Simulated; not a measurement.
Computed properties of CuI

CuI:
```
CELL_PARAMETERS angstrom
      0.00000     3.03883     3.03883
      3.03883     0.00000     3.03883
      3.03883     3.03883     0.00000
ATOMIC_POSITIONS crystal
  Cu 0.75000 0.75000 0.75000
  I  0.00000 0.00000 0.00000
```

Space group F-43m (No. 216), zinc blende; conventional cell a = b = c = 6.0777 Å, α = β = γ = 90.00°.

Method: plane-wave PAW PBE. Geometry: relaxed at this level of theory. Other levels are named where they apply.

Cell and energy:

```json
{
  "volume_per_atom": "28.06 Å³",
  "density": "5.63 g/cm³",
  "Formation energy from the elements (no fitted shifts)": "-0.14 eV/atom"
}
```

Electronic structure:

```json
{
 "band_gap": "1.10 eV (direct)",
 "valence_band_maximum": "at Γ",
 "conduction_band_minimum": "at Γ",
 "electron_effective_mass": "0.15 mₑ (isotropic)",
 "Hole effective mass, band 1 of 3 at the edge": "0.75 along [100], 3.3 along [110], 1.5 along [111] (mₑ)",
 "Hole effective mass, band 2 of 3 at the edge": "0.75 along [100], 0.75 along [110], 1.5 along [111] (mₑ)",
 "Hole effective mass, band 3 of 3 at the edge": "0.22 along [100], 0.18 along [110], 0.17 along [111] (mₑ)",
 "Gap with spin–orbit coupling": "0.94 eV"
}
```

Mechanics:

```json
{
 "Bulk modulus (Birch–Murnaghan fit)": "39.1 GPa",
 "Pressure derivative B′": "5.2"
}
```

Measured values beside these (the calculation is for a static lattice, so differences also hold thermal and zero-point effects unless the basis says static lattice):

| quantity | measured | PBE | basis and source |
|---|---|---|---|
| gap (eV) | 3.12 | 1.10 (0.94 with spin–orbit coupling) | temperature not stated; as given in arXiv:2211.14644 |
| a (Å) | 6.053 | 6.078 | temperature not stated; as given in arXiv:2305.18931 |
| B₀ (GPa) | 36.6 | 39.1 | temperature not stated; as given in Abhijith M. Gopakumar, M. K. Gupta, R. Mittal et al., Physical Chemistry Chemical Physics (2017), arXiv:1612.07068 |
| ΔH_f (eV/atom) | -0.35 | -0.14 | room temperature; 298 K; as given in Amanda Wang, Ryan Kingsbury, Matthew McDermott et al., Scientific Reports (2021), doi:10.1038/s41598-021-94550-5 |

The PBE relaxation kept the symmetry of its start. No spin polarisation was allowed. The references are the lowest solids computed at this level, not always the standard phases. Spin–orbit coupling is left out wherever it is not named.

Potentials: the earlier of the program's two PAW sets.
